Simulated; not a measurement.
# AlBH (quartet): trial inputs and their diagnosis at distance B1–Al2 = 1.782 Å

2 inputs are run for AlBH (quartet) as typed; the log has to tell whether the result can be used and what must change.

Computed with an electronic-structure code, Gaussian basis. Level: the settings change from run to run.

26 further runs of the same task are left out: 22 that didn't finish, 4 set aside as unsound or not needed.

## 1. The geometry

The geometry derives from a PBE0/def2-TZVP stationary point (not a proven minimum). One bond is set to the value named and the two fragments are kept rigid.

3 atoms, charge 0, spin multiplicity 4.

Atoms are counted from 1 here; the program's logs count them from 0.

Bond lengths: B1–Al2 1.782 Å, B1–H3 1.185 Å. Angles: Al2–B1–H3 180.0°.

## 2. Input 1

in.yaml reads:

```yaml
crystal:
  periodic: [false, false, false]
  atoms:
    - {symbol: B, position_ang: [0.000000, 0.000000, 0.198967]}
    - {symbol: Al, position_ang: [0.000000, 0.000000, -1.583033]}
    - {symbol: H, position_ang: [0.000000, 0.000000, 1.384067]}
basis:
  gaussian: {orbitals: 6-31G}
magnetization: {spin_polarized: false, initial_magnetization: 3}
correlation: {method: qcisd_t, electrons: outside_noble_gas}
scf: {lower_state_search: off}
```

Started as:

```
dft run in.yaml --threads 1 --pin off --events-out ev --progress --plain --max-ram 2393MiB
```

Log:

```text
Error: YAML parse error: error: line 10 column 23: unknown variant `qcisd_t`, expected one of mp2, rpa, ccsd, ccsd_t, bccd, bccd_t, ccsdt, ccsdt_q, ccsdt_q_b, ccsdtq, fci, sc_nevpt2, fic_nevpt4_sd, fic_mrcisd_q, fic_mrcisd_q_relaxed
  --> <input>:10:23
   |
 8 |   gaussian: {orbitals: 6-31G}
 9 | magnetization: {spin_polarized: false, initial_magnetization: 3}
10 | correlation: {method: qcisd_t, electrons: outside_noble_gas}
   |                       ^ unknown variant `qcisd_t`, expected one of mp2, rpa, ccsd, ccsd_t, bccd, bccd_t, ccsdt, ccsdt_q, ccsdt_q_b, ccsdtq, fci, sc_nevpt2, fic_nevpt4_sd, fic_mrcisd_q, fic_mrcisd_q_relaxed
11 | scf: {lower_state_search: off}
   |
```

It took 0.03 s on 1 thread of Arm Neoverse V1, shared host.

What is wrong: The run was refused. The method's name isn't one that the program knows. To mend it, name one from the list in the message.

## 3. Input 2

in.yaml reads:

```yaml
crystal:
  periodic: [false, false, false]
  atoms:
    - {symbol: B, position_ang: [0.000000, 0.000000, 0.198967]}
    - {symbol: Al, position_ang: [0.000000, 0.000000, -1.583033]}
    - {symbol: H, position_ang: [0.000000, 0.000000, 1.384067]}
basis:
  gaussian: {orbitals: def2-SVP}
magnetization: {spin_polarized: false, initial_magnetization: 3}
correlation: {active_space: {ras: {orbitals: [2, 3, 26], electrons: 8, max_holes: 2, max_particles: 2}, fixed_orbitals: true}}
```

Launched as before.

Log:

```text
Functional definition: HF
  name "HF"
  cite "Fock, Z. Phys. 61, 126 (1930) doi:10.1007/BF01340294"
  parent pbe
  exchange = exact_x
  correlation = 0
355 factors; integrals over basis functions are off by at most 9.2e-4 eV
mean field evaluation 1: about -7263.0507 eV, gradient 9.7e0 eV
mean field evaluation 2: about -7263.0705 eV, gradient 9.7e0 eV
mean field evaluation 4: about -7263.9979 eV, gradient 2.2e0 eV
mean field evaluation 8: about -7264.0696 eV, gradient 3.6e-1 eV
mean field evaluation 16: about -7264.0769 eV, gradient 1.5e-6 eV
mean field -7264.07688832 eV, -266.9499018775 hartree, gradient 1.5e-6 eV, S^2 3.750000; 0 other end points of the search recorded, 0 dependent functions left out
reference -7264.07688832 eV, -266.9499018775 hartree; 11, 8 occupied and 26, 29 virtual orbitals, 355 factors
Error: 8 electrons in 31 orbitals form no window around the highest filled level of the reference
```

It took 0.21 s on 1 thread of Arm Neoverse V1, shared host.

What is wrong: The run stopped with an error. The electron count of the restricted space is wrong. Fix: count the correlated electrons again.

## 4. How the runs ended

```csv
input,level,ended,cause,time
1,'qcisd_t'/6-31G,refused,the method's name isn't one that the program knows,0.03 s
2,CISD/def2-SVP,stopped by an error,the electron count of the restricted space is wrong,0.21 s
```

1 refused, 1 stopped by an error.
